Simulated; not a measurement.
# NaB+ (doublet): PBE, r2SCAN, PBE0, B3LYP, r2SCAN0, wB97M-V, B2PLYP, RPA-PBE over vertical gaps between states, cc-pVQZ, part 2 of 2

Gaussian basis; cc-pVQZ, all electrons in the functionals, frozen cores in the correlation of double hybrids and RPA.

### Step 10. r2SCAN0, charge 1, doublet

Input file in.yaml:

```yaml
crystal:
  periodic: [false, false, false]
  atoms:
    - {symbol: B, position_ang: [0.000000, 0.000000, 0.000000]}
    - {symbol: Na, position_ang: [0.000000, 0.000000, 2.860400]}
basis:
  gaussian: {orbitals: cc-pVQZ}
total_charge: 1
magnetization: {spin_polarized: true, initial_magnetization: 1}
hamiltonian: {xc: {name: r2SCAN0}}
```

Started as:

```console
$ dft run in.yaml --threads 1 --pin off --events-out ev --progress --plain --max-ram 2393MiB
```

What it wrote, cut to the lines that bear on the results:

```text
Functional definition: r2SCAN0
  name "r2SCAN0"
  cite "Bursch, Neugebauer, Ehlert & Grimme, J. Chem. Phys. 156, 134105 (2022) doi:10.1063/5.0086040"
  cite "Furness, Kaplan, Ning, Perdew & Sun, J. Phys. Chem. Lett. 11, 8208 (2020) doi:10.1021/acs.jpclett.0c02405"
  cite "Furness, Kaplan, Ning, Perdew & Sun, J. Phys. Chem. Lett. 11, 9248 (2020) doi:10.1021/acs.jpclett.0c03077"
  parent r2scan
[...]
438 factors; their error is unknown
[...]
mean field -5080.80858257 eV, -186.7162715139 hartree, gradient 1.4e-5 eV, S^2 0.757942; 1 other end points of the search recorded, 0 dependent functions left out
reference -5080.80859653 eV, -186.7162720267 hartree; 8, 7 occupied and 106, 107 virtual orbitals, 438 factors
Total energy: -5080.80859653 eV, -186.7162720267 hartree
```

Run time: 4.4 s. Hardware: 1 thread of Intel Xeon 6975P-C, shared host; peak memory 0.25 GiB.

From the report: ⟨S²⟩ of the determinant 0.758 (pure doublet: 0.75).

### Step 11. r2SCAN0, charge 1, quartet

in.yaml, as its differences from that of step 10:

```diff
@@ -8,3 +8,3 @@
 total_charge: 1
-magnetization: {spin_polarized: true, initial_magnetization: 1}
+magnetization: {spin_polarized: true, initial_magnetization: 3}
 hamiltonian: {xc: {name: r2SCAN0}}
```

Launched as before.

What it wrote, cut to the lines that bear on the results:

```text
Functional definition: r2SCAN0
  name "r2SCAN0"
  cite "Bursch, Neugebauer, Ehlert & Grimme, J. Chem. Phys. 156, 134105 (2022) doi:10.1063/5.0086040"
  cite "Furness, Kaplan, Ning, Perdew & Sun, J. Phys. Chem. Lett. 11, 8208 (2020) doi:10.1021/acs.jpclett.0c02405"
  cite "Furness, Kaplan, Ning, Perdew & Sun, J. Phys. Chem. Lett. 11, 9248 (2020) doi:10.1021/acs.jpclett.0c03077"
  parent r2scan
[...]
438 factors; their error is unknown
[...]
mean field -5077.54551298 eV, -186.5963559181 hartree, gradient 1.4e-5 eV, S^2 3.750017; 1 other end points of the search recorded, 0 dependent functions left out
reference -5077.54552625 eV, -186.5963564058 hartree; 9, 6 occupied and 105, 108 virtual orbitals, 438 factors
Total energy: -5077.54552625 eV, -186.5963564058 hartree
```

Wall time 4.1 s (1 thread of Intel Xeon 6975P-C, shared host); peak memory 0.25 GiB.

From the report: ⟨S²⟩ of the determinant 3.750 (pure quartet: 3.75).

From charge 1, doublet: +3.263 eV.

### Step 12. wB97M-V, charge 1, doublet

in.yaml, as its differences from that of step 11:

```diff
@@ -8,3 +8,4 @@
 total_charge: 1
-magnetization: {spin_polarized: true, initial_magnetization: 3}
-hamiltonian: {xc: {name: r2SCAN0}}
+magnetization: {spin_polarized: true, initial_magnetization: 1}
+hamiltonian: {xc: {name: wB97M-V}}
+output: {orbitals: {seedname: orbitals}}
```

Launched as before.

What it wrote, cut to the lines that bear on the results:

```text
Functional definition: wB97M-V
  name "wB97M-V"
  cite "Mardirossian & Head-Gordon, J. Chem. Phys. 144, 214110 (2016) doi:10.1063/1.4952647"
  cite "Becke, J. Chem. Phys. 107, 8554 (1997) doi:10.1063/1.475007"
  cite "Vydrov & Van Voorhis, J. Chem. Phys. 133, 244103 (2010) doi:10.1063/1.3521275"
  # Of w^i u^j: cxij and so on, Table III.
[...]
  gx(w, u) = 1 - cx + cx01*u + cx10*w
  gss(w, u) = css00 + css04*u^4 + css10*w + css20*w^2 + css43*w^4*u^3
  gos(w, u) = cos00 + cos10*w + (cos20 + cos21*u)*w^2 + (cos60 + cos61*u)*w^6
[...]
      + integral(e_c_pw_mod_opposite_spin*gos(b97_w_opposite, b97_u_opposite)) + vv10(b, c)
433 factors; their error is unknown
171 factors; integrals over basis functions are off by at most 1.2e-4 eV
[...]
mean field -5081.65373962 eV, -186.7473304623 hartree, gradient 9.3e-6 eV, S^2 0.750823; 1 other end points of the search recorded, 0 dependent functions left out
reference -5081.65379015 eV, -186.7473323192 hartree; 8, 7 occupied and 106, 107 virtual orbitals, 433 factors
Total energy: -5081.65379015 eV, -186.7473323192 hartree
```

Wall time 9 s (1 thread of Intel Xeon 6975P-C, shared host); peak memory 0.34 GiB.

From the report: ⟨S²⟩ of the determinant 0.751 (pure doublet: 0.75).

### Step 13. wB97M-V, charge 1, quartet

in.yaml, as its differences from that of step 12:

```diff
@@ -8,4 +8,4 @@
 total_charge: 1
-magnetization: {spin_polarized: true, initial_magnetization: 1}
+magnetization: {spin_polarized: true, initial_magnetization: 3}
 hamiltonian: {xc: {name: wB97M-V}}
-output: {orbitals: {seedname: orbitals}}
+output: {forces: true, orbitals: {seedname: orbitals}}
```

Same command.

What it wrote, cut to the lines that bear on the results:

```text
Functional definition: wB97M-V
  name "wB97M-V"
  cite "Mardirossian & Head-Gordon, J. Chem. Phys. 144, 214110 (2016) doi:10.1063/1.4952647"
  cite "Becke, J. Chem. Phys. 107, 8554 (1997) doi:10.1063/1.475007"
  cite "Vydrov & Van Voorhis, J. Chem. Phys. 133, 244103 (2010) doi:10.1063/1.3521275"
  # Of w^i u^j: cxij and so on, Table III.
[...]
  gx(w, u) = 1 - cx + cx01*u + cx10*w
  gss(w, u) = css00 + css04*u^4 + css10*w + css20*w^2 + css43*w^4*u^3
  gos(w, u) = cos00 + cos10*w + (cos20 + cos21*u)*w^2 + (cos60 + cos61*u)*w^6
[...]
      + integral(e_c_pw_mod_opposite_spin*gos(b97_w_opposite, b97_u_opposite)) + vv10(b, c)
433 factors; their error is unknown
171 factors; integrals over basis functions are off by at most 1.2e-4 eV
[...]
mean field -5077.71095116 eV, -186.6024356589 hartree, gradient 1.5e-6 eV, S^2 3.750010; 1 other end points of the search recorded, 0 dependent functions left out
[...]
reference -5077.71099635 eV, -186.6024373199 hartree; 9, 6 occupied and 105, 108 virtual orbitals, 433 factors
Total energy: -5077.71099635 eV, -186.6024373199 hartree
Atom 0 at     0.000000     0.000000     0.000000 Å, force    -0.000000     0.000000    -0.222228 eV/Å
Atom 1 at     0.000000     0.000000     2.860400 Å, force     0.000000    -0.000000     0.222228 eV/Å
Dipole moment:    -0.000000     0.000000     0.586711 e Å
```

Run time: 10 s. Hardware: 1 thread of Intel Xeon 6975P-C, shared host; peak memory 0.34 GiB.

From the report: ⟨S²⟩ of the determinant 3.750 (pure quartet: 3.75).

From charge 1, doublet: +3.943 eV.

### Step 14. B2PLYP, charge 1, doublet

Input file in.yaml:

```yaml
crystal:
  periodic: [false, false, false]
  atoms:
    - {symbol: B, position_ang: [0.000000, 0.000000, 0.000000]}
    - {symbol: Na, position_ang: [0.000000, 0.000000, 2.860400]}
basis:
  gaussian: {orbitals: cc-pVQZ}
total_charge: 1
magnetization: {spin_polarized: true, initial_magnetization: 1}
hamiltonian: {xc: {name: B2PLYP}}
correlation: {electrons: outside_noble_gas}
```

The command is unchanged.

What it wrote, cut to the lines that bear on the results:

```text
Functional definition: B2PLYP
  name "B2PLYP"
  cite "Grimme, J. Chem. Phys. 124, 034108 (2006) doi:10.1063/1.2148954"
  cite "Becke, Phys. Rev. A 38, 3098 (1988) doi:10.1103/PhysRevA.38.3098"
  cite "Lee, Yang & Parr, Phys. Rev. B 37, 785 (1988) doi:10.1103/PhysRevB.37.785"
[...]
676 factors; integrals over basis functions are off by at most 6.7e-4 eV
[...]
mean field -5078.07264041 eV, -186.6157274938 hartree, gradient 8.2e-6 eV, S^2 0.755677; 4 other end points of the search recorded, 0 dependent functions left out
6 core orbitals not correlated: weight in the atoms' cores, before any rotation towards them, 1.000 or more for the frozen orbitals, at most 0.000 for the correlated occupied ones
reference -5078.07277354 eV, -186.6157323864 hartree; 2, 1 occupied and 106, 107 virtual orbitals, 676 factors
second order -1.62697388 eV of doubles, -0.00000000 eV of singles
Total energy: -5078.51205649 eV, -186.6318757370 hartree
```

Wall time 3.1 s (1 thread of Intel Xeon 6975P-C, shared host).

From the report: ⟨S²⟩ of the determinant 0.756 (pure doublet: 0.75).

### Step 15. B2PLYP, charge 1, quartet

in.yaml, as its differences from that of step 14:

```diff
@@ -8,3 +8,3 @@
 total_charge: 1
-magnetization: {spin_polarized: true, initial_magnetization: 1}
+magnetization: {spin_polarized: true, initial_magnetization: 3}
 hamiltonian: {xc: {name: B2PLYP}}
```

Same command.

What it wrote, cut to the lines that bear on the results:

```text
Functional definition: B2PLYP
  name "B2PLYP"
  cite "Grimme, J. Chem. Phys. 124, 034108 (2006) doi:10.1063/1.2148954"
  cite "Becke, Phys. Rev. A 38, 3098 (1988) doi:10.1103/PhysRevA.38.3098"
  cite "Lee, Yang & Parr, Phys. Rev. B 37, 785 (1988) doi:10.1103/PhysRevB.37.785"
[...]
676 factors; integrals over basis functions are off by at most 6.7e-4 eV
[...]
mean field -5074.56769447 eV, -186.4869231061 hartree, gradient 4.5e-6 eV, S^2 3.750012; 2 other end points of the search recorded, 0 dependent functions left out
6 core orbitals not correlated: weight in the atoms' cores, before any rotation towards them, 1.000 or more for the frozen orbitals, at most 0.000 for the correlated occupied ones
reference -5074.56784207 eV, -186.4869285304 hartree; 3, 0 occupied and 105, 108 virtual orbitals, 676 factors
second order -0.40699276 eV of doubles, -0.00000000 eV of singles
Total energy: -5074.67773011 eV, -186.4909668416 hartree
```

Run time: 2.9 s. Hardware: 1 thread of Intel Xeon 6975P-C, shared host.

From the report: ⟨S²⟩ of the determinant 3.750 (pure quartet: 3.75).

From charge 1, doublet: +3.834 eV.

### Step 16. RPA-PBE, charge 1, doublet

Input file in.yaml:

```yaml
crystal:
  periodic: [false, false, false]
  atoms:
    - {symbol: B, position_ang: [0.000000, 0.000000, 0.000000]}
    - {symbol: Na, position_ang: [0.000000, 0.000000, 2.860400]}
basis:
  gaussian: {orbitals: cc-pVQZ}
total_charge: 1
magnetization: {spin_polarized: true, initial_magnetization: 1}
hamiltonian: {xc: {name: PBE}}
correlation: {method: rpa, electrons: outside_noble_gas}
```

The command is unchanged.

What it wrote, cut to the lines that bear on the results:

```text
Functional definition: PBE
  name "PBE"
  cite "Perdew, Burke & Ernzerhof, Phys. Rev. Lett. 77, 3865 (1996) doi:10.1103/PhysRevLett.77.3865"
  parent pbe
[...]
676 factors; integrals over basis functions are off by at most 6.7e-4 eV
[...]
mean field -5077.81078122 eV, -186.6061043459 hartree, gradient 3.6e-6 eV, S^2 0.753125; 7 other end points of the search recorded, 0 dependent functions left out
6 core orbitals not correlated: weight in the atoms' cores, before any rotation towards them, 1.000 or more for the frozen orbitals, at most 0.000 for the correlated occupied ones
reference -5067.28828740 eV, -186.2194098307 hartree; 2, 1 occupied and 106, 107 virtual orbitals, 676 factors
Total energy: -5070.87420802 eV, -186.3511899826 hartree
```

It took 6 s on 1 thread of Intel Xeon 6975P-C, shared host.

From the report: ⟨S²⟩ of the determinant 0.753 (pure doublet: 0.75).

### Step 17. RPA-PBE, charge 1, quartet

in.yaml, as its differences from that of step 16:

```diff
@@ -8,3 +8,3 @@
 total_charge: 1
-magnetization: {spin_polarized: true, initial_magnetization: 1}
+magnetization: {spin_polarized: true, initial_magnetization: 3}
 hamiltonian: {xc: {name: PBE}}
```

Same command.

What it wrote, cut to the lines that bear on the results:

```text
Functional definition: PBE
  name "PBE"
  cite "Perdew, Burke & Ernzerhof, Phys. Rev. Lett. 77, 3865 (1996) doi:10.1103/PhysRevLett.77.3865"
  parent pbe
[...]
676 factors; integrals over basis functions are off by at most 6.7e-4 eV
[...]
mean field -5074.25904023 eV, -186.4755802720 hartree, gradient 3.5e-6 eV, S^2 3.750010; 11 other end points of the search recorded, 0 dependent functions left out
6 core orbitals not correlated: weight in the atoms' cores, before any rotation towards them, 1.000 or more for the frozen orbitals, at most 0.000 for the correlated occupied ones
reference -5064.82977228 eV, -186.1290610663 hartree; 3, 0 occupied and 105, 108 virtual orbitals, 676 factors
Total energy: -5067.09942665 eV, -186.2124693260 hartree
```

It took 6 s on 1 thread of Intel Xeon 6975P-C, shared host.

From the report: ⟨S²⟩ of the determinant 3.750 (pure quartet: 3.75).

From charge 1, doublet: +3.775 eV.

### Step 18. Against the wave-function levels

No level is safe as a reference over these points; UCCSD(T) serves as a yardstick only. It and the other wave-function rows come from earlier runs at the same points. Energies in eV, counted from charge 1, doublet; blanks weren't run or aren't comparable.

```tsv
level	doublet to quartet
UCCSD(T)	3.802
PBE	3.552
r2SCAN	3.177
PBE0	3.494
B3LYP	3.852
r2SCAN0	3.263
wB97M-V	3.943
B2PLYP	3.834
RPA-PBE	3.775
RHF	2.354
UHF	2.456
RMP2	3.388
UMP2	3.384
RCCSD	3.764
RCCSD(T)	3.803
```

Largest miss and mean time a point (UCCSD(T) took 21 s a point; shared hosts):

```tsv
level	largest miss (eV)	where	time a point
PBE	-0.251	doublet to quartet	3.3 s
r2SCAN	-0.625	doublet to quartet	7 s
PBE0	-0.308	doublet to quartet	2.4 s
B3LYP	+0.050	doublet to quartet	2.6 s
r2SCAN0	-0.539	doublet to quartet	4.2 s
wB97M-V	+0.140	doublet to quartet	9.5 s
B2PLYP	+0.032	doublet to quartet	3 s
RPA-PBE	-0.028	doublet to quartet	6 s
RHF	-1.449	doublet to quartet	
UHF	-1.347	doublet to quartet	
RMP2	-0.415	doublet to quartet	
UMP2	-0.419	doublet to quartet	
RCCSD	-0.038	doublet to quartet	
RCCSD(T)	0.000	doublet to quartet	20 s
```

### Step 19. Results

The summary covers parts 1 to 2.

| quantity | value |
| --- | --- |
| doublet to quartet, UCCSD(T) | 3.802 eV |
| largest miss, PBE | -0.251 eV (doublet to quartet) |
| largest miss, r2SCAN | -0.625 eV (doublet to quartet) |
| largest miss, PBE0 | -0.308 eV (doublet to quartet) |
| largest miss, B3LYP | +0.050 eV (doublet to quartet) |
| largest miss, r2SCAN0 | -0.539 eV (doublet to quartet) |
| largest miss, wB97M-V | +0.140 eV (doublet to quartet) |
| largest miss, B2PLYP | +0.032 eV (doublet to quartet) |
| largest miss, RPA-PBE | -0.028 eV (doublet to quartet) |
| largest miss, RCCSD(T) | 0.000 eV (doublet to quartet) |

**Reading.** Of the functionals, RPA-PBE keep the smallest largest miss at the points compared (at most 0.028 eV) and r2SCAN strays most (0.625 eV, at doublet to quartet). Functionals and the yardstick converge differently with the basis, so part of each miss in cc-pVQZ is the basis. The yardstick itself may be off where one determinant is a poor start.
